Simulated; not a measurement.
**BHO (singlet): correlated methods under varied settings at distance B1–H3 = 1.173 Å**

What do other methods and options give for BHO (singlet) at this geometry, and how long do they take?

Method: the settings change from run to run; program: unnamed code, Gaussian basis.

27 further runs of the same task are left out: 4 for a known fault of the program, 2 for a mislabelled method, 16 that didn't finish, 5 set aside as unsound or not needed.

## (1) The system

The geometry derives from a PBE0/def2-TZVP stationary point (not a proven minimum). One bond is set to the value named and the two fragments are kept rigid.

3 atoms, charge 0, spin multiplicity 1.

Atoms are counted from 1 here; the program's logs count them from 0.

Bond lengths: B1–O2 1.198 Å, B1–H3 1.173 Å. Angles: O2–B1–H3 180.0°.

As a file:

```
B     0.0000    0.0000    0.0084
O     0.0000    0.0000   -1.1895
H     0.0000    0.0000    1.1811
```

## (2) CASSCF(4,6)/6-31G

File in.yaml:

```yaml
crystal:
  periodic: [false, false, false]
  atoms:
    - {symbol: B, position_ang: [0.000000, 0.000000, 0.008418]}
    - {symbol: O, position_ang: [0.000000, 0.000000, -1.189543]}
    - {symbol: H, position_ang: [0.000000, 0.000000, 1.181125]}
basis:
  gaussian: {orbitals: 6-31G}
correlation: {active_space: {window: {electrons: 4, orbitals: 6}}}
accuracy: high
output: {forces: true}
```

Started as:

```bash
$ dft run in.yaml --threads 1 --pin off --events-out ev --progress --plain --max-ram 2393MiB
```

The program printed:

```text
Functional definition: HF
  name "HF"
  cite "Fock, Z. Phys. 61, 126 (1930) doi:10.1007/BF01340294"
  parent pbe
  exchange = exact_x
  correlation = 0
406 factors; integrals over basis functions are off by at most 3.5e-9 eV
mean field evaluation 1: about -2720.7081 eV, gradient 4.0e1 eV
mean field evaluation 2: about -2720.7122 eV, gradient 4.0e1 eV
mean field evaluation 4: about -2724.3392 eV, gradient 1.9e0 eV
mean field evaluation 8: about -2724.3605 eV, gradient 6.0e-5 eV
mean field -2724.36048007 eV, -100.1184010048 hartree, gradient 1.8e-8 eV, S^2 0.000000; 0 other end points of the search recorded, 0 dependent functions left out
reference -2724.36048007 eV, -100.1184010048 hartree; 7, 7 occupied and 13, 13 virtual orbitals, 406 factors
state -2726.54620656 eV, -100.1987249717 hartree
the calculation of the forces begins
Total energy: -2726.54620656 eV, -100.1987249717 hartree
Atom 0 at     0.000000     0.000000     0.008418 Å, force    -0.000000    -0.000000     2.266293 eV/Å
Atom 1 at     0.000000     0.000000    -1.189543 Å, force     0.000000     0.000000    -1.726252 eV/Å
Atom 2 at     0.000000     0.000000     1.181125 Å, force     0.000000     0.000000    -0.540041 eV/Å
Dipole moment:     0.000000     0.000000     0.532306 e Å
```

Wall time 1.4 s (1 thread of Arm Neoverse V1, shared host).

From the report: 225 determinants; active occupations 1.95, 1.95, 0.05, 0.05, 0.00, 0.00.

## (3) CASCI(10,5)/def2-SVP

Changes to in.yaml since step 2:

```diff
@@ -7,5 +7,4 @@
 basis:
-  gaussian: {orbitals: 6-31G}
-correlation: {active_space: {window: {electrons: 4, orbitals: 6}}}
-accuracy: high
-output: {forces: true}
+  gaussian: {orbitals: def2-SVP}
+correlation: {active_space: {window: {electrons: 10, orbitals: 5}, fixed_orbitals: true}}
+scf: {lower_state_search: off}
```

Launched as before.

The program printed:

```text
Functional definition: HF
  name "HF"
  cite "Fock, Z. Phys. 61, 126 (1930) doi:10.1007/BF01340294"
  parent pbe
  exchange = exact_x
  correlation = 0
these checks for a lower state are left out or cut short: stability, starts, cluster_reference, orbital_swaps, neighbouring_geometries, increment
323 factors; integrals over basis functions are off by at most 1.1e-3 eV
mean field evaluation 1: about -2720.0154 eV, gradient 4.0e1 eV
mean field evaluation 2: about -2720.0178 eV, gradient 4.0e1 eV
mean field evaluation 4: about -2723.5190 eV, gradient 2.1e0 eV
mean field evaluation 8: about -2723.5413 eV, gradient 1.0e-1 eV
mean field -2723.54138739 eV, -100.0882999038 hartree, gradient 1.4e-6 eV, S^2 0.000000; 0 other end points of the search recorded, 0 dependent functions left out
reference -2723.54138739 eV, -100.0882999038 hartree; 7, 7 occupied and 26, 26 virtual orbitals, 323 factors
state -2723.54138739 eV, -100.0882999038 hartree
Total energy: -2723.54138739 eV, -100.0882999038 hartree
Checks for a lower state left out: stability, starts, cluster_reference, orbital_swaps, neighbouring_geometries, increment
```

Wall time 0.12 s (1 thread of Arm Neoverse V1, shared host).

From the report: 1 determinant; active occupations 2.00, 2.00, 2.00, 2.00, 2.00. With so small a space the active step adds no correlation: the energy is the mean field's.

## (4) CASSCF(2,2)/6-31G

File in.yaml:

```yaml
crystal:
  periodic: [false, false, false]
  atoms:
    - {symbol: B, position_ang: [0.000000, 0.000000, 0.008418]}
    - {symbol: O, position_ang: [0.000000, 0.000000, -1.189543]}
    - {symbol: H, position_ang: [0.000000, 0.000000, 1.181125]}
basis:
  gaussian: {orbitals: 6-31G}
correlation: {active_space: {window: {electrons: 2, orbitals: 2}}}
scf: {lower_state_search: light}
output: {forces: true}
```

Same command.

The program printed:

```text
Functional definition: HF
  name "HF"
  cite "Fock, Z. Phys. 61, 126 (1930) doi:10.1007/BF01340294"
  parent pbe
  exchange = exact_x
  correlation = 0
233 factors; integrals over basis functions are off by at most 1.9e-4 eV
mean field evaluation 1: about -2720.7081 eV, gradient 4.0e1 eV
mean field evaluation 2: about -2720.7121 eV, gradient 4.0e1 eV
mean field evaluation 4: about -2724.3391 eV, gradient 1.9e0 eV
mean field evaluation 8: about -2724.3604 eV, gradient 6.0e-5 eV
mean field -2724.36037091 eV, -100.1183969931 hartree, gradient 3.0e-6 eV, S^2 0.000000; 0 other end points of the search recorded, 0 dependent functions left out
reference -2724.36037091 eV, -100.1183969931 hartree; 7, 7 occupied and 13, 13 virtual orbitals, 233 factors
state -2724.99330910 eV, -100.1416570427 hartree
the calculation of the forces begins
Total energy: -2724.99330910 eV, -100.1416570427 hartree
Atom 0 at     0.000000     0.000000     0.008418 Å, force     0.000000     0.000000     1.367055 eV/Å
Atom 1 at     0.000000     0.000000    -1.189543 Å, force    -0.000000    -0.000000    -0.837965 eV/Å
Atom 2 at     0.000000     0.000000     1.181125 Å, force     0.000000    -0.000000    -0.529089 eV/Å
Dipole moment:     0.000000     0.000000     0.626510 e Å
```

Wall time 0.18 s (1 thread of Arm Neoverse V1, shared host).

From the report: 4 determinants; active occupations 1.96, 0.04.

## (5) HF/STO-3G

Changes to in.yaml since step 4:

```diff
@@ -7,5 +7,7 @@
 basis:
-  gaussian: {orbitals: 6-31G}
-correlation: {active_space: {window: {electrons: 2, orbitals: 2}}}
+  gaussian: {orbitals: STO-3G}
+magnetization: {spin_polarized: true, initial_magnetization: 0}
+hamiltonian: {xc: hf}
+accuracy: high
 scf: {lower_state_search: light}
-output: {forces: true}
+output: {orbitals: {seedname: orbitals}}
```

Launched as before.

The program printed:

```text
Functional definition: HF
  name "HF"
  cite "Fock, Z. Phys. 61, 126 (1930) doi:10.1007/BF01340294"
  parent pbe
  exchange = exact_x
  correlation = 0
168 factors; integrals over basis functions are off by at most 1.1e-8 eV
mean field evaluation 1: about -2685.6153 eV, gradient 2.3e1 eV
mean field evaluation 2: about -2685.6210 eV, gradient 2.3e1 eV
mean field evaluation 4: about -2689.1524 eV, gradient 1.3e0 eV
mean field evaluation 8: about -2689.1699 eV, gradient 2.8e-2 eV
mean field -2689.16985681 eV, -98.8251694530 hartree, gradient 1.4e-8 eV, S^2 0.000000; 0 other end points of the search recorded, 0 dependent functions left out
reference -2689.16985681 eV, -98.8251694530 hartree; 7, 7 occupied and 4, 4 virtual orbitals, 168 factors
Total energy: -2689.16985681 eV, -98.8251694530 hartree
```

Wall time 0.06 s (1 thread of Arm Neoverse V1, shared host).

From the report: ⟨S²⟩ of the determinant 0.000 (pure singlet: 0.00).

## (6) CCSDTQ on UHF/STO-3G

Changes to in.yaml since step 5:

```diff
@@ -9,5 +9,5 @@
 magnetization: {spin_polarized: true, initial_magnetization: 0}
-hamiltonian: {xc: hf}
-accuracy: high
-scf: {lower_state_search: light}
-output: {orbitals: {seedname: orbitals}}
+hamiltonian: {pseudopotentials: {relativity: scalar}}
+correlation: {method: ccsdtq, electrons: outside_noble_gas}
+scf: {omitted_lower_state_checks: [cluster_reference]}
+output: {forces: true}
```

Launched as before.

The program printed:

```text
Functional definition: HF
  name "HF"
  cite "Fock, Z. Phys. 61, 126 (1930) doi:10.1007/BF01340294"
  parent pbe
  exchange = exact_x
  correlation = 0
these checks for a lower state are left out or cut short: cluster_reference
167 factors; integrals over basis functions are off by at most 2.7e-8 eV
mean field evaluation 1: about -2686.8139 eV, gradient 2.3e1 eV
mean field evaluation 2: about -2686.8197 eV, gradient 2.3e1 eV
mean field evaluation 4: about -2690.3559 eV, gradient 1.3e0 eV
mean field evaluation 8: about -2690.3734 eV, gradient 2.8e-2 eV
mean field -2690.37337462 eV, -98.8693979169 hartree, gradient 5.9e-7 eV, S^2 0.000000; 0 other end points of the search recorded, 0 dependent functions left out
2 core orbitals not correlated: weight in the atoms' cores, before any rotation towards them, 1.000 or more for the frozen orbitals, at most 0.000 for the correlated occupied ones
reference -2690.37337462 eV, -98.8693979169 hartree; 5, 5 occupied and 4, 4 virtual orbitals, 167 factors
second order -3.40397250 eV of doubles, -0.00000000 eV of singles
cycle   1  -3.26950963 eV  change    1.3e-1 eV  update   1.3e-1
cycle   2  -3.66750934 eV  change   -4.0e-1 eV  update   7.7e-2
cycle   3  -3.79195622 eV  change   -1.2e-1 eV  update   1.8e-2
cycle   4  -3.81338337 eV  change   -2.1e-2 eV  update   7.3e-3
cycle   5  -3.82089300 eV  change   -7.5e-3 eV  update   3.4e-3
cycle   6  -3.82047792 eV  change    4.2e-4 eV  update   9.0e-4
cycle   7  -3.82016068 eV  change    3.2e-4 eV  update   5.0e-4
cycle   8  -3.81999304 eV  change    1.7e-4 eV  update   1.0e-4
cycle   9  -3.82001218 eV  change   -1.9e-5 eV  update   3.6e-5
cycle  10  -3.82002383 eV  change   -1.2e-5 eV  update   1.3e-5
cycle  11  -3.82000143 eV  change    2.2e-5 eV  update   6.6e-6
cycle  12  -3.82000880 eV  change   -7.4e-6 eV  update   2.6e-6
cycle  13  -3.82000752 eV  change    1.3e-6 eV  update   7.0e-7
cycle  14  -3.82000640 eV  change    1.1e-6 eV  update   3.1e-7
cycle  15  -3.82000627 eV  change    1.3e-7 eV  update   1.3e-7
the calculation of the forces begins
Total energy: -2694.19338089 eV, -99.0097805579 hartree
Relativity: scalar
Atom 0 at     0.000000     0.000000     0.008418 Å, force    -0.000000    -0.000000     2.316539 eV/Å
Atom 1 at     0.000000     0.000000    -1.189543 Å, force     0.000000    -0.000000    -2.003356 eV/Å
Atom 2 at     0.000000     0.000000     1.181125 Å, force    -0.000000     0.000000    -0.313183 eV/Å
Dipole moment:    -0.000000    -0.000000     0.183128 e Å
Checks for a lower state left out: cluster_reference
```

It took 56 s on 1 thread of Arm Neoverse V1, shared host; peak memory 0.37 GiB.

From the report: ⟨S²⟩ of the determinant 0.000 (pure singlet: 0.00); correlation -3.8200 eV; T1 0.018; largest double amplitude 0.12.

## (7) The runs in one table

Where basis and cores are those of an earlier FCI/6-31G run (-2729.8364 eV), and the state is the same kind, the miss against it is given.

```
                                level         correlated  functions  energy (eV)  from FCI (meV)    time
                    CASSCF(4,6)/6-31G                            20   -2726.5462          3290.2   1.4 s
                 CASCI(10,5)/def2-SVP                            33   -2723.5414                  0.12 s
                    CASSCF(2,2)/6-31G                            20   -2724.9933          4843.1  0.18 s
                            HF/STO-3G                            11   -2689.1699                  0.06 s
CCSDTQ on UHF/STO-3G (relativity set)  outside noble gas         11   -2694.1934                    56 s
```

## (8) Outcome

```
quantity                                        value
    runs                                            5
quickest                            HF/STO-3G, 0.06 s
 slowest  CCSDTQ on UHF/STO-3G (relativity set), 56 s
```

In words: Total energies in different bases, with other cores or another treatment of relativity can't be set against each other. CCSDTQ on UHF/STO-3G (relativity set) took 934 times as long as HF/STO-3G; the jobs differ in more than the method. Hartree-Fock, CASSCF and CASCI lack dynamic correlation by design.
